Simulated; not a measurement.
# The phosphorus atom (quartet): density functionals in def2-TZVP, part 2 of 2

Gaussian basis; def2-TZVP, all electrons in the functionals, frozen cores in the correlation of double hybrids and RPA.

## 11. r2SCAN0 (unrestricted)

Input file in.yaml:

```yaml
crystal:
  periodic: [false, false, false]
  atoms:
    - {symbol: P, position_ang: [0.000000, 0.000000, 0.000000]}
basis:
  gaussian: {orbitals: def2-TZVP}
magnetization: {spin_polarized: true, initial_magnetization: 3}
hamiltonian: {xc: {name: r2SCAN0}}
```

Run with:

```bash
dft run in.yaml --threads 1 --pin off --events-out ev --progress --plain --max-ram 2393MiB
```

The program printed, cut to the lines that bear on the results:

```text
Functional definition: r2SCAN0
  name "r2SCAN0"
  cite "Bursch, Neugebauer, Ehlert & Grimme, J. Chem. Phys. 156, 134105 (2022) doi:10.1063/5.0086040"
  cite "Furness, Kaplan, Ning, Perdew & Sun, J. Phys. Chem. Lett. 11, 8208 (2020) doi:10.1021/acs.jpclett.0c02405"
  cite "Furness, Kaplan, Ning, Perdew & Sun, J. Phys. Chem. Lett. 11, 9248 (2020) doi:10.1021/acs.jpclett.0c03077"
  parent r2scan
[...]
282 factors; their error is unknown
[...]
mean field -9285.53573182 eV, -341.2371441824 hartree, gradient 2.3e-5 eV, S^2 3.750120; 0 other end points of the search recorded, 0 dependent functions left out
reference -9285.53573800 eV, -341.2371444093 hartree; 9, 6 occupied and 28, 31 virtual orbitals, 282 factors
Total energy: -9285.53573800 eV, -341.2371444093 hartree
```

It took 1.2 s on 1 thread of Intel Xeon Platinum 8259CL at 2.50GHz, shared host.

From the report: ⟨S²⟩ of the determinant 3.750 (pure quartet: 3.75).

## 12. BHLYP (unrestricted)

in.yaml, as its differences from that of step 11:

```diff
@@ -7,2 +7,2 @@
 magnetization: {spin_polarized: true, initial_magnetization: 3}
-hamiltonian: {xc: {name: r2SCAN0}}
+hamiltonian: {xc: {name: BHLYP}}
```

Launched as before.

The program printed:

```text
Functional definition: BHLYP
  name "BHLYP"
  cite "Becke, J. Chem. Phys. 98, 1372 (1993) doi:10.1063/1.464304"
  cite "Becke, Phys. Rev. A 38, 3098 (1988) doi:10.1103/PhysRevA.38.3098"
  cite "Lee, Yang & Parr, Phys. Rev. B 37, 785 (1988) doi:10.1103/PhysRevB.37.785"
  parameter a = 0.5
  exchange = (1 - a)*b88_x + a*exact_x
  correlation = lyp_c
317 factors; their error is unknown
mean field evaluation 1: about -9286.3200 eV, gradient 2.9e0 eV
mean field evaluation 2: about -9286.3600 eV, gradient 1.1e0 eV
mean field evaluation 4: about -9286.3629 eV, gradient 2.5e-2 eV
mean field evaluation 8: about -9286.3857 eV, gradient 3.2e-4 eV
mean field -9286.38572178 eV, -341.2683807369 hartree, gradient 1.2e-5 eV, S^2 3.750214; 0 other end points of the search recorded, 0 dependent functions left out
reference -9286.38582217 eV, -341.2683844263 hartree; 9, 6 occupied and 28, 31 virtual orbitals, 317 factors
Total energy: -9286.38582217 eV, -341.2683844263 hartree
```

It took 0.36 s on 1 thread of Intel Xeon Platinum 8259CL at 2.50GHz, shared host.

From the report: ⟨S²⟩ of the determinant 3.750 (pure quartet: 3.75).

## 13. CAM-B3LYP (unrestricted)

in.yaml, as its differences from that of step 12:

```diff
@@ -7,2 +7,2 @@
 magnetization: {spin_polarized: true, initial_magnetization: 3}
-hamiltonian: {xc: {name: BHLYP}}
+hamiltonian: {xc: {name: CAM-B3LYP}}
```

Launched as before.

The program printed, cut to the lines that bear on the results:

```text
Functional definition: CAM-B3LYP
  name "CAM-B3LYP"
  cite "Yanai, Tew & Handy, Chem. Phys. Lett. 393, 51 (2004) doi:10.1016/j.cplett.2004.06.011"
  cite "Iikura, Tsuneda, Yanai & Hirao, J. Chem. Phys. 115, 3540 (2001) doi:10.1063/1.1383587"
  cite "Becke, Phys. Rev. A 38, 3098 (1988) doi:10.1103/PhysRevA.38.3098"
  cite "Lee, Yang & Parr, Phys. Rev. B 37, 785 (1988) doi:10.1103/PhysRevB.37.785"
  cite "Vosko, Wilk & Nusair, Can. J. Phys. 58, 1200 (1980) doi:10.1139/p80-159"
[...]
  # Exact exchange under (alpha + beta erf(omega r))/r, Becke's under what is left of 1/r.
[...]
282 factors; their error is unknown
52 factors; integrals over basis functions are off by at most 1.0e-4 eV
[...]
mean field -9286.44169831 eV, -341.2704378367 hartree, gradient 1.6e-5 eV, S^2 3.750061; 0 other end points of the search recorded, 0 dependent functions left out
reference -9286.44176884 eV, -341.2704404285 hartree; 9, 6 occupied and 28, 31 virtual orbitals, 282 factors
Total energy: -9286.44176884 eV, -341.2704404285 hartree
```

It took 0.69 s on 1 thread of Intel Xeon Platinum 8259CL at 2.50GHz, shared host.

From the report: ⟨S²⟩ of the determinant 3.750 (pure quartet: 3.75).

## 14. wB97X-V (unrestricted)

in.yaml, as its differences from that of step 13:

```diff
@@ -7,2 +7,2 @@
 magnetization: {spin_polarized: true, initial_magnetization: 3}
-hamiltonian: {xc: {name: CAM-B3LYP}}
+hamiltonian: {xc: {name: wB97X-V}}
```

Launched as before.

The program printed, cut to the lines that bear on the results:

```text
Functional definition: wB97X-V
  name "wB97X-V"
  cite "Mardirossian & Head-Gordon, Phys. Chem. Chem. Phys. 16, 9904 (2014) doi:10.1039/C3CP54374A"
  cite "Becke, J. Chem. Phys. 107, 8554 (1997) doi:10.1063/1.475007"
  cite "Vydrov & Van Voorhis, J. Chem. Phys. 133, 244103 (2010) doi:10.1063/1.3521275"
[...]
      + integral(e_c_pw_opposite_spin*poly(b97_u_opposite, cos0, cos1)) + vv10(b, c)
270 factors; their error is unknown
45 factors; integrals over basis functions are off by at most 1.2e-4 eV
[...]
mean field -9284.55252106 eV, -341.2010118534 hartree, gradient 3.8e-5 eV, S^2 3.750177; 0 other end points of the search recorded, 0 dependent functions left out
reference -9284.55252255 eV, -341.2010119080 hartree; 9, 6 occupied and 28, 31 virtual orbitals, 270 factors
Total energy: -9284.55252255 eV, -341.2010119080 hartree
```

Wall time 1 s (1 thread of Intel Xeon Platinum 8259CL at 2.50GHz, shared host).

From the report: ⟨S²⟩ of the determinant 3.750 (pure quartet: 3.75).

## 15. wB97M-V (unrestricted)

in.yaml, as its differences from that of step 14:

```diff
@@ -7,2 +7,3 @@
 magnetization: {spin_polarized: true, initial_magnetization: 3}
-hamiltonian: {xc: {name: wB97X-V}}
+hamiltonian: {xc: {name: wB97M-V}}
+output: {orbitals: {seedname: orbitals}}
```

Launched as before.

The program printed, cut to the lines that bear on the results:

```text
Functional definition: wB97M-V
  name "wB97M-V"
  cite "Mardirossian & Head-Gordon, J. Chem. Phys. 144, 214110 (2016) doi:10.1063/1.4952647"
  cite "Becke, J. Chem. Phys. 107, 8554 (1997) doi:10.1063/1.475007"
  cite "Vydrov & Van Voorhis, J. Chem. Phys. 133, 244103 (2010) doi:10.1063/1.3521275"
  # Of w^i u^j: cxij and so on, Table III.
[...]
  gx(w, u) = 1 - cx + cx01*u + cx10*w
  gss(w, u) = css00 + css04*u^4 + css10*w + css20*w^2 + css43*w^4*u^3
  gos(w, u) = cos00 + cos10*w + (cos20 + cos21*u)*w^2 + (cos60 + cos61*u)*w^6
[...]
      + integral(e_c_pw_mod_opposite_spin*gos(b97_w_opposite, b97_u_opposite)) + vv10(b, c)
270 factors; their error is unknown
45 factors; integrals over basis functions are off by at most 1.2e-4 eV
[...]
mean field -9285.65216166 eV, -341.2414229001 hartree, gradient 3.2e-5 eV, S^2 3.750038; 0 other end points of the search recorded, 0 dependent functions left out
reference -9285.65218393 eV, -341.2414237184 hartree; 9, 6 occupied and 28, 31 virtual orbitals, 270 factors
Total energy: -9285.65218393 eV, -341.2414237184 hartree
```

Wall time 1.4 s (1 thread of Intel Xeon Platinum 8259CL at 2.50GHz, shared host).

From the report: ⟨S²⟩ of the determinant 3.750 (pure quartet: 3.75).

## 16. HSE06 (unrestricted)

in.yaml, as its differences from that of step 15:

```diff
@@ -7,3 +7,2 @@
 magnetization: {spin_polarized: true, initial_magnetization: 3}
-hamiltonian: {xc: {name: wB97M-V}}
-output: {orbitals: {seedname: orbitals}}
+hamiltonian: {xc: {name: HSE06}}
```

Same command.

The program printed, cut to the lines that bear on the results:

```text
Functional definition: HSE06
  name "HSE06"
  cite "Heyd, Scuseria & Ernzerhof, J. Chem. Phys. 118, 8207 (2003) doi:10.1063/1.1564060"
  cite "Krukau, Vydrov, Izmaylov & Scuseria, J. Chem. Phys. 125, 224106 (2006) doi:10.1063/1.2404663"
  cite "Heyd & Scuseria, J. Chem. Phys. 120, 7274 (2004) doi:10.1063/1.1668634"
  cite "Ernzerhof & Perdew, J. Chem. Phys. 109, 3313 (1998) doi:10.1063/1.476928"
  cite "Perdew, Burke & Ernzerhof, Phys. Rev. Lett. 77, 3865 (1996) doi:10.1103/PhysRevLett.77.3865"
  parent pbe
[...]
  # The whole range is PBE's own exchange, as in plane waves. The composition of these papers is wPBEh.
[...]
282 factors; their error is unknown
19 factors; integrals over basis functions are off by at most 3.6e-5 eV
[...]
mean field -9282.56861176 eV, -341.1281045310 hartree, gradient 2.6e-6 eV, S^2 3.750040; 0 other end points of the search recorded, 0 dependent functions left out
reference -9282.56863858 eV, -341.1281055168 hartree; 9, 6 occupied and 28, 31 virtual orbitals, 282 factors
Total energy: -9282.56863858 eV, -341.1281055168 hartree
```

It took 0.66 s on 1 thread of Intel Xeon Platinum 8259CL at 2.50GHz, shared host.

From the report: ⟨S²⟩ of the determinant 3.750 (pure quartet: 3.75).

## 17. B2PLYP (unrestricted)

in.yaml, as its differences from that of step 16:

```diff
@@ -7,2 +7,3 @@
 magnetization: {spin_polarized: true, initial_magnetization: 3}
-hamiltonian: {xc: {name: HSE06}}
+hamiltonian: {xc: {name: B2PLYP}}
+correlation: {electrons: outside_noble_gas}
```

Same command.

The program printed, cut to the lines that bear on the results:

```text
Functional definition: B2PLYP
  name "B2PLYP"
  cite "Grimme, J. Chem. Phys. 124, 034108 (2006) doi:10.1063/1.2148954"
  cite "Becke, Phys. Rev. A 38, 3098 (1988) doi:10.1103/PhysRevA.38.3098"
  cite "Lee, Yang & Parr, Phys. Rev. B 37, 785 (1988) doi:10.1103/PhysRevB.37.785"
[...]
208 factors; integrals over basis functions are off by at most 2.2e-4 eV
[...]
mean field -9282.22880682 eV, -341.1156169300 hartree, gradient 1.0e-6 eV, S^2 3.750174; 0 other end points of the search recorded, 0 dependent functions left out
5 core orbitals not correlated: weight in the atoms' cores, before any rotation towards them, 1.000 or more for the frozen orbitals, at most 0.000 for the correlated occupied ones
reference -9282.22890063 eV, -341.1156203773 hartree; 4, 1 occupied and 28, 31 virtual orbitals, 208 factors
second order -2.75824173 eV of doubles, -0.00000000 eV of singles
Total energy: -9282.97362589 eV, -341.1429885261 hartree
```

Wall time 0.84 s (1 thread of Intel Xeon Platinum 8259CL at 2.50GHz, shared host).

From the report: ⟨S²⟩ of the determinant 3.750 (pure quartet: 3.75).

## 18. PBE-QIDH (unrestricted)

in.yaml, as its differences from that of step 17:

```diff
@@ -7,3 +7,3 @@
 magnetization: {spin_polarized: true, initial_magnetization: 3}
-hamiltonian: {xc: {name: B2PLYP}}
+hamiltonian: {xc: {name: PBE-QIDH}}
 correlation: {electrons: outside_noble_gas}
```

Same command.

The program printed, cut to the lines that bear on the results:

```text
Functional definition: PBE-QIDH
  name "PBE-QIDH"
  cite "Brémond, Sancho-García, Pérez-Jiménez & Adamo, J. Chem. Phys. 141, 031101 (2014) doi:10.1063/1.4890314"
  cite "Perdew, Burke & Ernzerhof, Phys. Rev. Lett. 77, 3865 (1996) doi:10.1103/PhysRevLett.77.3865"
[...]
208 factors; integrals over basis functions are off by at most 2.2e-4 eV
[...]
mean field -9279.59044327 eV, -341.0186588577 hartree, gradient 3.5e-7 eV, S^2 3.750057; 0 other end points of the search recorded, 0 dependent functions left out
5 core orbitals not correlated: weight in the atoms' cores, before any rotation towards them, 1.000 or more for the frozen orbitals, at most 0.000 for the correlated occupied ones
reference -9279.59045161 eV, -341.0186591642 hartree; 4, 1 occupied and 28, 31 virtual orbitals, 208 factors
second order -2.53792751 eV of doubles, -0.00000000 eV of singles
Total energy: -9280.43642745 eV, -341.0497482029 hartree
```

Run time: 0.78 s. Hardware: 1 thread of Intel Xeon Platinum 8259CL at 2.50GHz, shared host.

From the report: ⟨S²⟩ of the determinant 3.750 (pure quartet: 3.75).

## 19. RPA-PBE

Input file in.yaml:

```yaml
crystal:
  periodic: [false, false, false]
  atoms:
    - {symbol: P, position_ang: [0.000000, 0.000000, 0.000000]}
basis:
  gaussian: {orbitals: def2-TZVP}
magnetization: {spin_polarized: true, initial_magnetization: 3}
hamiltonian: {xc: {name: PBE}}
correlation: {method: rpa, electrons: outside_noble_gas}
```

Same command.

The program printed:

```text
Functional definition: PBE
  name "PBE"
  cite "Perdew, Burke & Ernzerhof, Phys. Rev. Lett. 77, 3865 (1996) doi:10.1103/PhysRevLett.77.3865"
  parent pbe
  parameter kappa = 0.804
  parameter beta = 0.06672455060314922
  exchange = pbe_x(kappa = kappa, mu = beta*pi^2/3)
  correlation = pbe_c(beta = beta)
208 factors; integrals over basis functions are off by at most 2.2e-4 eV
mean field evaluation 1: about -9281.7664 eV, gradient 4.1e0 eV
mean field evaluation 2: about -9281.7661 eV, gradient 4.0e0 eV
mean field evaluation 4: about -9281.8849 eV, gradient 2.4e-1 eV
mean field evaluation 8: about -9281.8853 eV, gradient 5.2e-4 eV
mean field -9281.88525057 eV, -341.1029914705 hartree, gradient 9.6e-7 eV, S^2 3.750040; 0 other end points of the search recorded, 0 dependent functions left out
5 core orbitals not correlated: weight in the atoms' cores, before any rotation towards them, 1.000 or more for the frozen orbitals, at most 0.000 for the correlated occupied ones
reference -9271.00389603 eV, -340.7031090670 hartree; 4, 1 occupied and 28, 31 virtual orbitals, 208 factors
Total energy: -9275.60158228 eV, -340.8720709204 hartree
```

It took 0.75 s on 1 thread of Intel Xeon Platinum 8259CL at 2.50GHz, shared host.

From the report: ⟨S²⟩ of the determinant 3.750 (pure quartet: 3.75).

## 20. Side by side

```
functional  energy (eV)   ⟨S²⟩    time
     SPW92   -9251.4257  3.750  0.21 s
       PBE   -9281.8853  3.750  0.39 s
      BLYP   -9286.2653  3.750  0.51 s
    revPBE   -9284.5491  3.750  0.57 s
    r2SCAN   -9285.5568  3.750  0.99 s
    B97M-V   -9283.6846  3.752  0.93 s
      PBE0   -9282.7577  3.750  0.57 s
     B3LYP   -9286.7179  3.750  0.36 s
   r2SCANh   -9285.5472  3.750  0.87 s
   r2SCAN0   -9285.5357  3.750   1.2 s
     BHLYP   -9286.3858  3.750  0.36 s
 CAM-B3LYP   -9286.4418  3.750  0.69 s
   wB97X-V   -9284.5525  3.750     1 s
   wB97M-V   -9285.6522  3.750   1.4 s
     HSE06   -9282.5686  3.750  0.66 s
    B2PLYP   -9282.9736  3.750  0.84 s
  PBE-QIDH   -9280.4364  3.750  0.78 s
   RPA-PBE   -9275.6016  3.750  0.75 s
```

Orbital levels of the runs that wrote orbitals: PBE HOMO -6.24, LUMO -3.68 eV; PBE0 HOMO -7.50, LUMO -2.60 eV; wB97M-V HOMO -9.36, LUMO -0.76 eV.

## 21. Outcome

This closing draws on all 2 parts.

```
                quantity                        value
spread of total energies                      35.3 eV
       quickest, slowest  SPW92 0.21 s, wB97M-V 1.4 s
```

**Reading.** Total energies of different functionals can't be ranked; only differences within one functional count. These atomic energies are the zero for atomisation energies at the same level.
